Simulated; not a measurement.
With DFT-r²SCAN with PAW potentials, Hf in the hcp (Mg type) structure (P6_3/mmc) relaxes to a = 3.198 Å, c = 5.046 Å. Hf has 12 nearest neighbours from 3.13 Å (anticuboctahedral).

Electronic character: metallic (no gap).

Measured, for comparison: V (Å³/atom) 22.30 [static lattice; 0 K; as given in K. Lejaeghere, V. Van Speybroeck, G. Van Oost et al., Critical reviews in solid state and materials sciences (2013), arXiv:1204.2733] against 22.35. The calculation is for a static lattice.

The cell was relaxed with r²SCAN under the symmetry of its start. The run is not spin-polarised. Axis ratios of metals converge slowly with the k-mesh, so a and c are less sure than the volume. Scalar-relativistic: spin–orbit coupling is off unless named, which matters more the heavier the elements.

Potentials: the later of the program's two PAW sets.
